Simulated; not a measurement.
# BPN (doublet): from Hartree-Fock to the top rungs at distance B1–N2 = 2.975 Å, cc-pVDZ

How much of the correlation energy of BPN (doublet) does each wave-function method recover here?

Program: an electronic-structure code, Gaussian basis. Level of theory: cc-pVDZ, core rule «outside noble gas», up to 7 orbitals frozen. These are calculated values, not measurements.

Plan: UHF; CCSD(T) on ROHF; CCSD(T) on UHF; BCCD(T) on ROHF; CISD; CCSDT(Q) on ROHF; CCSDT(Q) on UHF; CASSCF and MRCISD+Q, 3 electrons in 3 orbitals; CASSCF and NEVPT2, 3 electrons in 3 orbitals; CASSCF and NEVPT2, 9 electrons in 10 orbitals.

24 further runs of the same task are left out: 7 for a known fault of the program, 1 for a mislabelled method, 11 that didn't finish, 5 set aside as unsound or not needed.

## (1) The geometry

The geometry derives from a PBE0/def2-TZVP stationary point (not a proven minimum). One bond is set to the value named and the two fragments are kept rigid.

3 atoms, charge 0, spin multiplicity 2.

Atoms are counted from 1 here; the program's logs count them from 0.

Bond lengths: N2–P3 1.543 Å.

In the tables R marks a restricted open-shell determinant and U an unrestricted one; 'pair' is the active space of 3 electrons in 3 orbitals; 'valence' is the active space of 9 electrons in 10 orbitals; energies count from the table's Hartree-Fock row.

## (2) UHF

File in.yaml:

```yaml
crystal:
  periodic: [false, false, false]
  atoms:
    - {symbol: B, position_ang: [0.000000, -0.263593, 2.470353]}
    - {symbol: N, position_ang: [0.000000, 0.206447, -0.467280]}
    - {symbol: P, position_ang: [0.000000, 0.057145, -2.003072]}
basis:
  gaussian: {orbitals: cc-pVDZ}
magnetization: {spin_polarized: true, initial_magnetization: 1}
hamiltonian: {xc: hf}
output: {orbitals: {seedname: orbitals}}
```

On the command line:

```
$ dft run in.yaml --threads 1 --pin off --events-out ev --progress --plain --max-ram 2393MiB
```

Standard output:

```text
Functional definition: HF
  name "HF"
  cite "Fock, Z. Phys. 61, 126 (1930) doi:10.1007/BF01340294"
  parent pbe
  exchange = exact_x
  correlation = 0
463 factors; integrals over basis functions are off by at most 7.3e-4 eV
mean field evaluation 1: about -11412.3924 eV, gradient 2.6e1 eV
mean field evaluation 2: about -11412.4449 eV, gradient 2.6e1 eV
mean field evaluation 4: about -11418.0687 eV, gradient 5.8e0 eV
mean field evaluation 8: about -11419.7333 eV, gradient 6.1e-1 eV
mean field evaluation 16: about -11420.2453 eV, gradient 1.7e0 eV
mean field evaluation 32: about -11420.3420 eV, gradient 7.6e-6 eV
mean field evaluation 64: about -11420.3420 eV, gradient 1.2e-6 eV
mean field evaluation 96: about -11420.3414 eV, gradient 1.3e-2 eV
mean field evaluation 128: about -11419.9743 eV, gradient 1.6e-1 eV
mean field evaluation 160: about -11413.3664 eV, gradient 9.6e0 eV
mean field evaluation 192: about -11419.9661 eV, gradient 2.8e-1 eV
mean field evaluation 224: about -11415.2666 eV, gradient 1.3e1 eV
mean field evaluation 256: about -11417.7236 eV, gradient 2.6e0 eV
mean field evaluation 288: about -11416.5532 eV, gradient 7.6e0 eV
mean field evaluation 320: about -11416.1019 eV, gradient 8.0e0 eV
mean field evaluation 352: about -11419.7412 eV, gradient 3.1e-1 eV
mean field evaluation 384: about -11419.8215 eV, gradient 3.0e-1 eV
mean field -11420.34198926 eV, -419.6898271193 hartree, gradient 7.6e-6 eV, S^2 1.702111; 8 other end points of the search recorded, 0 dependent functions left out
reference -11420.34198926 eV, -419.6898271193 hartree; 14, 13 occupied and 32, 33 virtual orbitals, 463 factors
Total energy: -11420.34198926 eV, -419.6898271193 hartree
```

Run time: 6 s. Hardware: 1 thread of Arm Neoverse N1, shared host.

From the report: ⟨S²⟩ of the determinant 1.702 (pure doublet: 0.75). The determinant is far from a pure spin state, so its energy mixes those of several spin states (harmless only where they are near-degenerate, as at dissociation).

## (3) CCSD(T) on ROHF

Changes to in.yaml since step 2:

```diff
@@ -8,4 +8,4 @@
   gaussian: {orbitals: cc-pVDZ}
-magnetization: {spin_polarized: true, initial_magnetization: 1}
-hamiltonian: {xc: hf}
-output: {orbitals: {seedname: orbitals}}
+magnetization: {spin_polarized: false, initial_magnetization: 1}
+correlation: {method: ccsd_t, electrons: outside_noble_gas}
+output: {forces: true}
```

Same command.

Standard output, shortened:

```text
Functional definition: HF
  name "HF"
  cite "Fock, Z. Phys. 61, 126 (1930) doi:10.1007/BF01340294"
  parent pbe
[...]
463 factors; integrals over basis functions are off by at most 7.3e-4 eV
[...]
mean field -11419.64976356 eV, -419.6643882943 hartree, gradient 1.5e-10 eV, S^2 0.750000; 12 other end points of the search recorded, 0 dependent functions left out
[...]
determinant -11419.64976356 eV, -419.6643882943 hartree, with singles and doubles -11429.54991114 eV, -420.0282120073 hartree
determinant -11419.64969993 eV, -419.6643859557 hartree, with singles and doubles -11429.54979290 eV, -420.0282076621 hartree
determinant -11419.30091110 eV, -419.6515682028 hartree, with singles and doubles -11429.22559883 eV, -420.0162937496 hartree
determinant -11419.64976356 eV, -419.6643882943 hartree, with singles and doubles -11429.54942605 eV, -420.0281941804 hartree
[...]
unrestricted determinant -11420.34198926 eV, -419.6898271193 hartree, S^2 1.7021
7 core orbitals not correlated: weight in the atoms' cores, before any rotation towards them, 1.000 or more for the frozen orbitals, at most 0.000 for the correlated occupied ones
reference -11419.64976356 eV, -419.6643882943 hartree; 7, 6 occupied and 32, 33 virtual orbitals, 463 factors
second order -9.31843249 eV of doubles, -0.05951123 eV of singles
cycle   1  -9.89965847 eV  change    4.0e-6 eV  update   2.9e-6
[...]
cycle  13  -9.89965646 eV  change   -1.9e-9 eV  update   1.0e-9
perturbative correction -0.50713570 eV, -0.0186368932 hartree
[...]
Total energy: -11430.05655573 eV, -420.0468308523 hartree
Atom 0 at     0.000000    -0.263593     2.470353 Å, force     0.000000     0.016676    -0.086112 eV/Å
Atom 1 at     0.000000     0.206447    -0.467280 Å, force     0.000000    -0.129796    -1.020469 eV/Å
Atom 2 at     0.000000     0.057145    -2.003072 Å, force     0.000000     0.113120     1.106581 eV/Å
Dipole moment:     0.000000    -0.025994    -0.651347 e Å
```

It took 37 s on 1 thread of Arm Neoverse N1, shared host.

From the report: correlation -10.4068 eV; T1 0.020; largest double amplitude 0.13.

## (4) CCSD(T) on UHF

Changes to in.yaml since step 3:

```diff
@@ -8,3 +8,3 @@
   gaussian: {orbitals: cc-pVDZ}
-magnetization: {spin_polarized: false, initial_magnetization: 1}
+magnetization: {spin_polarized: true, initial_magnetization: 1}
 correlation: {method: ccsd_t, electrons: outside_noble_gas}
```

Same command.

Standard output, shortened:

```text
Functional definition: HF
  name "HF"
  cite "Fock, Z. Phys. 61, 126 (1930) doi:10.1007/BF01340294"
  parent pbe
[...]
463 factors; integrals over basis functions are off by at most 7.3e-4 eV
[...]
mean field -11420.34198926 eV, -419.6898271193 hartree, gradient 3.3e-6 eV, S^2 1.702111; 29 other end points of the search recorded, 0 dependent functions left out
determinant -11420.34198926 eV, -419.6898271193 hartree, with singles and doubles -11429.49980188 eV, -420.0263705259 hartree
determinant -11420.34135814 eV, -419.6898039264 hartree, with singles and doubles -11429.49973047 eV, -420.0263679014 hartree
determinant -11420.33208674 eV, -419.6894632085 hartree, with singles and doubles -11429.49645004 eV, -420.0262473481 hartree
determinant -11420.33189112 eV, -419.6894560197 hartree, with singles and doubles -11429.49638318 eV, -420.0262448910 hartree
[...]
7 core orbitals not correlated: weight in the atoms' cores, before any rotation towards them, 1.000 or more for the frozen orbitals, at most 0.000 for the correlated occupied ones
reference -11419.74352659 eV, -419.6678340221 hartree; 7, 6 occupied and 32, 33 virtual orbitals, 463 factors
second order -9.28398098 eV of doubles, -0.00000000 eV of singles
cycle   1  -9.80806860 eV  change   -1.9e-5 eV  update   2.2e-5
[...]
cycle   5  -9.80806211 eV  change    2.6e-7 eV  update   1.3e-6
perturbative correction -0.50528098 eV, -0.0185687334 hartree
[...]
Total energy: -11430.05686968 eV, -420.0468423898 hartree
Atom 0 at     0.000000    -0.263593     2.470353 Å, force     0.000000     0.017043    -0.086692 eV/Å
Atom 1 at     0.000000     0.206447    -0.467280 Å, force    -0.000000    -0.130573    -1.018757 eV/Å
Atom 2 at     0.000000     0.057145    -2.003072 Å, force    -0.000000     0.113531     1.105449 eV/Å
Dipole moment:    -0.000000    -0.024059    -0.651080 e Å
```

It took 56 s on 1 thread of Arm Neoverse N1, shared host.

From the report: ⟨S²⟩ of the determinant 0.763 (pure doublet: 0.75); correlation -10.3133 eV; T1 0.020; largest double amplitude 0.14.

## (5) BCCD(T) on ROHF

Changes to in.yaml since step 4:

```diff
@@ -8,4 +8,3 @@
   gaussian: {orbitals: cc-pVDZ}
-magnetization: {spin_polarized: true, initial_magnetization: 1}
-correlation: {method: ccsd_t, electrons: outside_noble_gas}
-output: {forces: true}
+magnetization: {spin_polarized: false, initial_magnetization: 1}
+correlation: {method: bccd_t, electrons: outside_noble_gas}
```

Same command.

Standard output, shortened:

```text
Functional definition: HF
  name "HF"
  cite "Fock, Z. Phys. 61, 126 (1930) doi:10.1007/BF01340294"
  parent pbe
[...]
463 factors; integrals over basis functions are off by at most 7.3e-4 eV
[...]
mean field -11419.64976356 eV, -419.6643882943 hartree, gradient 1.5e-10 eV, S^2 0.750000; 12 other end points of the search recorded, 0 dependent functions left out
[...]
determinant -11419.64976356 eV, -419.6643882943 hartree, with singles and doubles -11429.54991114 eV, -420.0282120073 hartree
determinant -11419.64969993 eV, -419.6643859557 hartree, with singles and doubles -11429.54979290 eV, -420.0282076621 hartree
determinant -11419.30091110 eV, -419.6515682028 hartree, with singles and doubles -11429.22559883 eV, -420.0162937496 hartree
determinant -11419.64976356 eV, -419.6643882943 hartree, with singles and doubles -11429.54942605 eV, -420.0281941804 hartree
determinant -11419.64969993 eV, -419.6643859557 hartree, with singles and doubles -11429.54928815 eV, -420.0281891128 hartree
determinant -11419.30091110 eV, -419.6515682028 hartree, with singles and doubles -11429.22508052 eV, -420.0162747021 hartree
unrestricted determinant -11420.34198926 eV, -419.6898271193 hartree, S^2 1.7021
7 core orbitals not correlated: weight in the atoms' cores, before any rotation towards them, 1.000 or more for the frozen orbitals, at most 0.000 for the correlated occupied ones
reference -11419.64976356 eV, -419.6643882943 hartree; 7, 6 occupied and 32, 33 virtual orbitals, 463 factors
second order -9.31843249 eV of doubles, -0.05951123 eV of singles
cycle   1  -9.83226663 eV  change    6.7e-2 eV  update   1.2e-2
[...]
cycle   9  -9.85371913 eV  change   -1.6e-6 eV  update   1.6e-5
perturbative correction -0.55499926 eV, -0.0203958465 hartree
Total energy: -11430.05848195 eV, -420.0469016399 hartree
```

It took 26 s on 1 thread of Arm Neoverse N1, shared host.

From the report: correlation -10.4087 eV; largest double amplitude 0.13.

## (6) CISD

Changes to in.yaml since step 5:

```diff
@@ -9,2 +9,2 @@
 magnetization: {spin_polarized: false, initial_magnetization: 1}
-correlation: {method: bccd_t, electrons: outside_noble_gas}
+correlation: {active_space: {ras: {orbitals: [6, 1, 32], electrons: 13, max_holes: 2, max_particles: 2}, fixed_orbitals: true}}
```

Launched as before.

Standard output, shortened:

```text
Functional definition: HF
  name "HF"
  cite "Fock, Z. Phys. 61, 126 (1930) doi:10.1007/BF01340294"
  parent pbe
[...]
463 factors; integrals over basis functions are off by at most 7.3e-4 eV
[...]
mean field -11419.64976356 eV, -419.6643882943 hartree, gradient 1.5e-10 eV, S^2 0.750000; 11 other end points of the search recorded, 0 dependent functions left out
reference -11419.64976356 eV, -419.6643882943 hartree; 14, 13 occupied and 32, 33 virtual orbitals, 463 factors
state -11428.27629547 eV, -419.9814074945 hartree
Total energy: -11428.27629547 eV, -419.9814074945 hartree
```

It took 9.5 s on 1 thread of Arm Neoverse N1, shared host.

From the report: 50,096 determinants.

[end of part 1 of 2]
